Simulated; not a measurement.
# NH₃ (singlet): correlated methods under varied settings at distance N1–H4 = 2.771 Å

What do other methods and options give for NH₃ (singlet) at this geometry, and how long do they take?

Program: an electronic-structure code, Gaussian basis. Level of theory: the settings change from run to run. These are calculated values, not measurements.

15 further runs of the same task are left out: 2 for a known fault of the program, 10 that didn't finish, 3 set aside as unsound or not needed.

### Step 1. The system

The geometry derives from a PBE0/def2-TZVP stationary point (not a proven minimum). One bond is set to the value named and the two fragments are kept rigid.

4 atoms, charge 0, spin multiplicity 1.

Atoms are counted from 1 here; the program's logs count them from 0.

Bond lengths: N1–H2 1.012 Å, N1–H3 1.012 Å. Angles: H2–N1–H3 107.1°.

### Step 2. NEVPT4(SD)(2,4)/6-31G

in.yaml

```yaml
crystal:
  periodic: [false, false, false]
  atoms:
    - {symbol: N, position_ang: [0.047745, 0.084233, -0.105128]}
    - {symbol: H, position_ang: [0.985932, 0.097258, 0.275284]}
    - {symbol: H, position_ang: [-0.435201, 0.892515, 0.267056]}
    - {symbol: H, position_ang: [-1.214213, -2.160308, 0.918561]}
basis:
  gaussian: {orbitals: 6-31G, fitting: {mean_field: def2-universal-jkfit}, point_charges: [{charge: -0.50, position_ang: [3.901, -0.040, 0.173]}]}
correlation: {method: fic_nevpt4_sd, electrons: valence, active_space: {window: {electrons: 2, orbitals: 4}, states: [{multiplicity: 1, weights: [0.5, 0.5]}, {multiplicity: 3, weights: [1]}], root: 1}}
scf: {lower_state_search: light}
```

Started as:

```sh
> dft run in.yaml --threads 1 --pin off --events-out ev --progress --plain --max-ram 2393MiB
```

The log of the run:

```text
Functional definition: HF
  name "HF"
  cite "Fock, Z. Phys. 61, 126 (1930) doi:10.1007/BF01340294"
  parent pbe
  exchange = exact_x
  correlation = 0
131 factors; integrals over basis functions are off by at most 1.9e-1 eV
mean field evaluation 1: about -1512.9201 eV, gradient 4.0e1 eV
mean field evaluation 2: about -1508.7794 eV, gradient 6.0e1 eV
mean field evaluation 4: about -1520.3486 eV, gradient 4.4e0 eV
mean field evaluation 8: about -1520.4137 eV, gradient 3.1e-3 eV
mean field -1520.41372690 eV, -55.8741738900 hartree, gradient 9.4e-7 eV, S^2 0.000000; 1 other end points of the search recorded, 0 dependent functions left out; unrestricted orbitals would lower it
reference -1520.41372690 eV, -55.8741738900 hartree; 5, 5 occupied and 10, 10 virtual orbitals, 131 factors
state -1524.75043251 eV, -56.0335448816 hartree
state -1515.77272826 eV, -55.7036203360 hartree
state -1524.75043251 eV, -56.0335448816 hartree; corrected -1527.58343240 eV, -56.1376557074 hartree
state -1515.77272826 eV, -55.7036203360 hartree; corrected -1519.12374330 eV, -55.8267678673 hartree
state -1524.64007697 eV, -56.0294893906 hartree
state -1524.64007697 eV, -56.0294893906 hartree; corrected -1527.47556386 eV, -56.1336916116 hartree
Total energy: -1519.12374330 eV, -55.8267678673 hartree
```

Run time: 0.24 s. Hardware: 1 thread of Arm Neoverse V2, shared host.

From the report: 16 determinants; active occupations (of the averaged states) 1.17, 0.75, 0.08, 0.00.

### Step 3. MP2 on UHF/6-31G

in.yaml

```yaml
crystal:
  periodic: [false, false, false]
  atoms:
    - {symbol: N, position_ang: [0.047745, 0.084233, -0.105128]}
    - {symbol: H, position_ang: [0.985932, 0.097258, 0.275284]}
    - {symbol: H, position_ang: [-0.435201, 0.892515, 0.267056]}
    - {symbol: H, position_ang: [-1.214213, -2.160308, 0.918561]}
basis:
  gaussian: {orbitals: 6-31G}
magnetization: {spin_polarized: true, initial_magnetization: 0}
correlation: {method: mp2, electrons: all}
scf: {lower_state_search: full}
output: {forces: true}
```

The command is unchanged.

The log of the run:

```text
Functional definition: HF
  name "HF"
  cite "Fock, Z. Phys. 61, 126 (1930) doi:10.1007/BF01340294"
  parent pbe
  exchange = exact_x
  correlation = 0
229 factors; integrals over basis functions are off by at most 3.0e-4 eV
mean field evaluation 1: about -1512.8538 eV, gradient 2.9e1 eV
mean field evaluation 2: about -1512.8528 eV, gradient 2.9e1 eV
mean field evaluation 4: about -1519.9538 eV, gradient 6.2e0 eV
mean field evaluation 8: about -1520.2105 eV, gradient 3.0e-1 eV
mean field evaluation 16: about -1521.0208 eV, gradient 5.1e0 eV
mean field evaluation 32: about -1522.0761 eV, gradient 6.7e0 eV
mean field evaluation 64: about -1524.5704 eV, gradient 3.3e0 eV
mean field evaluation 96: about -1520.2134 eV, gradient 4.0e-6 eV
mean field evaluation 128: about -1523.8203 eV, gradient 6.2e0 eV
mean field -1524.69031847 eV, -56.0313357314 hartree, gradient 3.2e-6 eV, S^2 0.995716; 12 other end points of the search recorded, 0 dependent functions left out
reference -1524.69031847 eV, -56.0313357314 hartree; 5, 5 occupied and 10, 10 virtual orbitals, 229 factors
second order -2.36192332 eV of doubles, -0.00000000 eV of singles
the calculation of the forces begins
Total energy: -1527.05224178 eV, -56.1181348124 hartree
Atom 0 at     0.047745     0.084233    -0.105128 Å, force    -0.350072    -0.632676    -0.685676 eV/Å
Atom 1 at     0.985932     0.097258     0.275284 Å, force     0.890040    -0.102854     0.342374 eV/Å
Atom 2 at    -0.435201     0.892515     0.267056 Å, force    -0.556190     0.706446     0.334001 eV/Å
Atom 3 at    -1.214213    -2.160308     0.918561 Å, force     0.016221     0.029084     0.009301 eV/Å
Dipole moment:     0.188872     0.340723     0.309970 e Å
```

Run time: 0.18 s. Hardware: 1 thread of Arm Neoverse V2, shared host.

From the report: ⟨S²⟩ of the determinant 0.996 (pure singlet: 0.00). The determinant is far from a pure spin state, so its energy mixes those of several spin states (harmless only where they are near-degenerate, as at dissociation).

### Step 4. FCI/STO-3G

Changes to in.yaml since step 3:

```diff
@@ -8,6 +8,4 @@
 basis:
-  gaussian: {orbitals: 6-31G}
-magnetization: {spin_polarized: true, initial_magnetization: 0}
-correlation: {method: mp2, electrons: all}
-scf: {lower_state_search: full}
-output: {forces: true}
+  gaussian: {orbitals: STO-3G}
+correlation: {method: fci, electrons: outside_noble_gas}
+accuracy: high
```

Same command.

The log of the run:

```text
Functional definition: HF
  name "HF"
  cite "Fock, Z. Phys. 61, 126 (1930) doi:10.1007/BF01340294"
  parent pbe
  exchange = exact_x
  correlation = 0
108 factors; integrals over basis functions are off by at most 1.1e-8 eV
mean field evaluation 1: about -1494.4150 eV, gradient 2.5e1 eV
mean field evaluation 2: about -1494.4366 eV, gradient 2.5e1 eV
mean field evaluation 4: about -1497.9066 eV, gradient 2.3e0 eV
mean field evaluation 8: about -1497.9434 eV, gradient 5.3e-2 eV
mean field evaluation 16: about -1495.9574 eV, gradient 1.8e-2 eV
mean field -1497.94227969 eV, -55.0483634369 hartree, gradient 8.5e-8 eV, S^2 0.000000; 1 other end points of the search recorded, 0 dependent functions left out; unrestricted orbitals would lower it
unrestricted determinant -1504.81465745 eV, -55.3009186614 hartree, S^2 1.0031
1 core orbitals not correlated: weight in the atoms' cores, before any rotation towards them, 1.000 or more for the frozen orbitals, at most 0.000 for the correlated occupied ones
reference -1497.94227969 eV, -55.0483634369 hartree; 4, 4 occupied and 3, 3 virtual orbitals, 108 factors
state -1506.04179036 eV, -55.3460149639 hartree
Total energy: -1506.04179036 eV, -55.3460149639 hartree
```

Run time: 0.09 s. Hardware: 1 thread of Arm Neoverse V2, shared host.

From the report: 625 determinants, symmetry A'.

### Step 5. CCSD(T) on UHF/6-31G

Changes to in.yaml since step 4:

```diff
@@ -8,4 +8,6 @@
 basis:
-  gaussian: {orbitals: STO-3G}
-correlation: {method: fci, electrons: outside_noble_gas}
+  gaussian: {orbitals: 6-31G, point_charges: [{charge: -1.00, position_ang: [3.913, -0.791, -0.375]}]}
+magnetization: {spin_polarized: true, initial_magnetization: 0}
+correlation: {method: ccsd_t, electrons: valence}
 accuracy: high
+scf: {omitted_lower_state_checks: [cluster_reference]}
```

Launched as before.

The log of the run:

```text
Functional definition: HF
  name "HF"
  cite "Fock, Z. Phys. 61, 126 (1930) doi:10.1007/BF01340294"
  parent pbe
  exchange = exact_x
  correlation = 0
these checks for a lower state are left out or cut short: cluster_reference
346 factors; integrals over basis functions are off by at most 3.2e-9 eV
mean field evaluation 1: about -1513.0816 eV, gradient 2.8e1 eV
mean field evaluation 2: about -1513.0805 eV, gradient 2.8e1 eV
mean field evaluation 4: about -1520.0542 eV, gradient 8.8e0 eV
mean field evaluation 8: about -1520.5019 eV, gradient 2.5e-1 eV
mean field evaluation 16: about -1521.2839 eV, gradient 4.9e0 eV
mean field evaluation 32: about -1524.7229 eV, gradient 2.0e0 eV
mean field evaluation 64: about -1509.7453 eV, gradient 4.1e1 eV
mean field -1524.89239148 eV, -56.0387617777 hartree, gradient 4.0e-8 eV, S^2 0.995740; 8 other end points of the search recorded, 0 dependent functions left out
1 core orbitals not correlated: weight in the atoms' cores, before any rotation towards them, 1.000 or more for the frozen orbitals, at most 0.000 for the correlated occupied ones
reference -1524.89239148 eV, -56.0387617777 hartree; 4, 4 occupied and 10, 10 virtual orbitals, 346 factors
second order -2.33102834 eV of doubles, -0.00000000 eV of singles
cycle   1  -2.58888481 eV  change   -2.6e-1 eV  update   3.5e-2
cycle   2  -2.70443188 eV  change   -1.2e-1 eV  update   1.4e-2
cycle   3  -2.71693292 eV  change   -1.3e-2 eV  update   5.0e-3
cycle   4  -2.71802309 eV  change   -1.1e-3 eV  update   2.6e-3
cycle   5  -2.71876441 eV  change   -7.4e-4 eV  update   1.7e-3
cycle   6  -2.71903182 eV  change   -2.7e-4 eV  update   1.4e-3
cycle   7  -2.71946718 eV  change   -4.4e-4 eV  update   1.3e-3
cycle   8  -2.72015562 eV  change   -6.9e-4 eV  update   1.1e-3
cycle   9  -2.72057174 eV  change   -4.2e-4 eV  update   9.1e-4
cycle  10  -2.72082849 eV  change   -2.6e-4 eV  update   7.6e-4
cycle  11  -2.72113814 eV  change   -3.1e-4 eV  update   6.7e-4
cycle  12  -2.72171268 eV  change   -5.7e-4 eV  update   5.5e-4
cycle  13  -2.72207194 eV  change   -3.6e-4 eV  update   3.3e-4
cycle  14  -2.72214679 eV  change   -7.5e-5 eV  update   1.3e-4
cycle  15  -2.72215796 eV  change   -1.1e-5 eV  update   4.9e-5
cycle  16  -2.72215939 eV  change   -1.4e-6 eV  update   2.7e-5
cycle  17  -2.72216042 eV  change   -1.0e-6 eV  update   1.8e-5
cycle  18  -2.72215915 eV  change    1.3e-6 eV  update   1.3e-5
cycle  19  -2.72215833 eV  change    8.2e-7 eV  update   8.9e-6
cycle  20  -2.72215965 eV  change   -1.3e-6 eV  update   5.6e-6
cycle  21  -2.72216039 eV  change   -7.4e-7 eV  update   3.2e-6
cycle  22  -2.72216035 eV  change    3.9e-8 eV  update   2.0e-6
cycle  23  -2.72215971 eV  change    6.5e-7 eV  update   1.5e-6
cycle  24  -2.72215883 eV  change    8.7e-7 eV  update   1.3e-6
cycle  25  -2.72215832 eV  change    5.1e-7 eV  update   1.0e-6
cycle  26  -2.72215765 eV  change    6.7e-7 eV  update   8.8e-7
cycle  27  -2.72215733 eV  change    3.2e-7 eV  update   6.9e-7
cycle  28  -2.72215694 eV  change    3.9e-7 eV  update   5.6e-7
cycle  29  -2.72215653 eV  change    4.1e-7 eV  update   4.2e-7
cycle  30  -2.72215636 eV  change    1.7e-7 eV  update   2.5e-7
cycle  31  -2.72215633 eV  change    3.1e-8 eV  update   1.1e-7
cycle  32  -2.72215628 eV  change    4.6e-8 eV  update   5.8e-8
cycle  33  -2.72215629 eV  change   -1.1e-8 eV  update   3.1e-8
cycle  34  -2.72215632 eV  change   -2.5e-8 eV  update   1.9e-8
cycle  35  -2.72215632 eV  change   -2.2e-9 eV  update   1.4e-8
cycle  36  -2.72215606 eV  change    2.7e-7 eV  update   6.7e-8
cycle  37  -2.72215594 eV  change    1.1e-7 eV  update   4.5e-8
cycle  38  -2.72215590 eV  change    4.2e-8 eV  update   2.2e-8
cycle  39  -2.72215590 eV  change    5.4e-9 eV  update   1.4e-8
cycle  40  -2.72215589 eV  change    5.3e-9 eV  update   8.6e-9
cycle  41  -2.72215589 eV  change    2.1e-9 eV  update   4.8e-9
cycle  42  -2.72215589 eV  change  -9.4e-10 eV  update   2.8e-9
cycle  43  -2.72215589 eV  change   -1.1e-9 eV  update   1.9e-9
cycle  44  -2.72215589 eV  change  -9.9e-10 eV  update   1.4e-9
cycle  45  -2.72215589 eV  change  -5.9e-10 eV  update  8.1e-10
perturbative correction -0.02677163 eV, -0.0009838393 hartree
Total energy: -1527.64131900 eV, -56.1397830009 hartree
Checks for a lower state left out: cluster_reference
```

Wall time 0.33 s (1 thread of Arm Neoverse V2, shared host).

From the report: ⟨S²⟩ of the determinant 0.996 (pure singlet: 0.00); correlation -2.7489 eV; T1 0.009; largest double amplitude 0.07. The determinant is far from a pure spin state, so its energy mixes those of several spin states (harmless only where they are near-degenerate, as at dissociation).

### Step 6. MRCISD+Q(relaxed)(4,6)/6-31G*

in.yaml

```yaml
crystal:
  periodic: [false, false, false]
  atoms:
    - {symbol: N, position_ang: [0.047745, 0.084233, -0.105128]}
    - {symbol: H, position_ang: [0.985932, 0.097258, 0.275284]}
    - {symbol: H, position_ang: [-0.435201, 0.892515, 0.267056]}
    - {symbol: H, position_ang: [-1.214213, -2.160308, 0.918561]}
basis:
  gaussian: {orbitals: "6-31G*", fitting: {mean_field: def2-universal-jkfit}}
correlation: {method: fic_mrcisd_q_relaxed, electrons: valence, active_space: {window: {electrons: 4, orbitals: 6}}}
scf: {lower_state_search: off}
```

Launched as before.

The log of the run:

```text
Functional definition: HF
  name "HF"
  cite "Fock, Z. Phys. 61, 126 (1930) doi:10.1007/BF01340294"
  parent pbe
  exchange = exact_x
  correlation = 0
these checks for a lower state are left out or cut short: stability, starts, cluster_reference, orbital_swaps, neighbouring_geometries, increment
131 factors; integrals over basis functions are off by at most 1.9e-1 eV
mean field evaluation 1: about -1513.3463 eV, gradient 4.1e1 eV
mean field evaluation 2: about -1508.0786 eV, gradient 6.2e1 eV
mean field evaluation 4: about -1520.7401 eV, gradient 5.3e0 eV
mean field evaluation 8: about -1520.8268 eV, gradient 3.9e-3 eV
mean field -1520.82684410 eV, -55.8893556671 hartree, gradient 9.2e-7 eV, S^2 0.000000; 0 other end points of the search recorded, 0 dependent functions left out
reference -1520.82684410 eV, -55.8893556671 hartree; 5, 5 occupied and 16, 16 virtual orbitals, 131 factors
state -1526.12726667 eV, -56.0841426039 hartree
contracted CI cycle   1: correlation 0.00000000 eV, 0.0000000000 hartree, residual 1.77e1 eV
contracted CI cycle   2: correlation -3.22909427 eV, -0.1186670258 hartree, residual 3.07e0 eV
contracted CI cycle   3: correlation -3.33845145 eV, -0.1226858278 hartree, residual 9.18e-1 eV
contracted CI cycle   4: correlation -3.34799593 eV, -0.1230365811 hartree, residual 3.70e-1 eV
contracted CI cycle   5: correlation -3.34970652 eV, -0.1230994441 hartree, residual 1.76e-1 eV
contracted CI cycle   6: correlation -3.35012520 eV, -0.1231148304 hartree, residual 6.61e-2 eV
contracted CI cycle   7: correlation -3.35019763 eV, -0.1231174921 hartree, residual 2.79e-2 eV
contracted CI cycle   8: correlation -3.35021078 eV, -0.1231179755 hartree, residual 1.46e-2 eV
contracted CI cycle   9: correlation -3.35021423 eV, -0.1231181020 hartree, residual 7.14e-3 eV
contracted CI cycle  10: correlation -3.35021505 eV, -0.1231181321 hartree, residual 2.92e-3 eV
contracted CI cycle  11: correlation -3.35021519 eV, -0.1231181375 hartree, residual 1.27e-3 eV
state -1526.12726667 eV, -56.0841426039 hartree; corrected -1529.61763531 eV, -56.2124112855 hartree
Total energy: -1529.61763531 eV, -56.2124112855 hartree
Checks for a lower state left out: stability, starts, cluster_reference, orbital_swaps, neighbouring_geometries, increment
```

Run time: 0.54 s. Hardware: 1 thread of Arm Neoverse V2, shared host.

From the report: 225 determinants; active occupations 1.98, 1.22, 0.78, 0.02, 0.00, 0.00.

### Step 7. FCI/6-31G

Changes to in.yaml since step 6:

```diff
@@ -8,4 +8,4 @@
 basis:
-  gaussian: {orbitals: "6-31G*", fitting: {mean_field: def2-universal-jkfit}}
-correlation: {method: fic_mrcisd_q_relaxed, electrons: valence, active_space: {window: {electrons: 4, orbitals: 6}}}
+  gaussian: {orbitals: 6-31G}
+correlation: {method: fci, electrons: outside_noble_gas}
 scf: {lower_state_search: off}
```

Same command.

The log of the run:

```text
Functional definition: HF
  name "HF"
  cite "Fock, Z. Phys. 61, 126 (1930) doi:10.1007/BF01340294"
  parent pbe
  exchange = exact_x
  correlation = 0
these checks for a lower state are left out or cut short: stability, starts, cluster_reference, orbital_swaps, neighbouring_geometries, increment
340 factors; integrals over basis functions are off by at most 2.0e-8 eV
mean field evaluation 1: about -1512.8538 eV, gradient 4.1e1 eV
mean field evaluation 2: about -1512.8528 eV, gradient 4.1e1 eV
mean field evaluation 4: about -1519.9538 eV, gradient 8.8e0 eV
mean field evaluation 8: about -1520.2132 eV, gradient 1.4e-1 eV
mean field evaluation 16: about -1520.2133 eV, gradient 2.8e-6 eV
mean field -1520.21333120 eV, -55.8668094841 hartree, gradient 2.8e-6 eV, S^2 0.000000; 0 other end points of the search recorded, 0 dependent functions left out
1 core orbitals not correlated: weight in the atoms' cores, before any rotation towards them, 1.000 or more for the frozen orbitals, at most 0.000 for the correlated occupied ones
reference -1520.21333120 eV, -55.8668094841 hartree; 4, 4 occupied and 10, 10 virtual orbitals, 340 factors
state -1527.49804020 eV, -56.1345176020 hartree
Total energy: -1527.49804020 eV, -56.1345176020 hartree
Checks for a lower state left out: stability, starts, cluster_reference, orbital_swaps, neighbouring_geometries, increment
```

Run time: 1.8 s. Hardware: 1 thread of Arm Neoverse V2, shared host.

From the report: 501,761 determinants, symmetry A'.

### Step 8. All runs side by side

Where basis and cores are those of an earlier FCI/6-31G run (-1527.4980 eV), and the state is the same kind, the miss against it is given.

| level | correlated | functions | energy (eV) | from FCI (meV) | time |
| --- | --- | --- | --- | --- | --- |
| NEVPT4(SD)(2,4)/6-31G (excited root 1 of an average, beside a point charge) | valence | 15 | -1519.1237 |  | 0.24 s |
| MP2 on UHF/6-31G | all | 15 | -1527.0522 |  | 0.18 s |
| FCI/STO-3G | outside noble gas | 8 | -1506.0418 |  | 0.09 s |
| CCSD(T) on UHF/6-31G (beside a point charge) | valence | 15 | -1527.6413 |  | 0.33 s |
| MRCISD+Q(relaxed)(4,6)/6-31G* | valence | 21 | -1529.6176 |  | 0.54 s |
| FCI/6-31G | outside noble gas | 15 | -1527.4980 | 0.0 | 1.8 s |

### Step 9. Results

| quantity | value |
| --- | --- |
| runs | 6 |
| quickest | FCI/STO-3G, 0.09 s |
| slowest | FCI/6-31G, 1.8 s |

Total energies in different bases, with other cores or another treatment of relativity can't be set against each other. FCI/6-31G took 19 times as long as FCI/STO-3G; the jobs differ in more than the method.
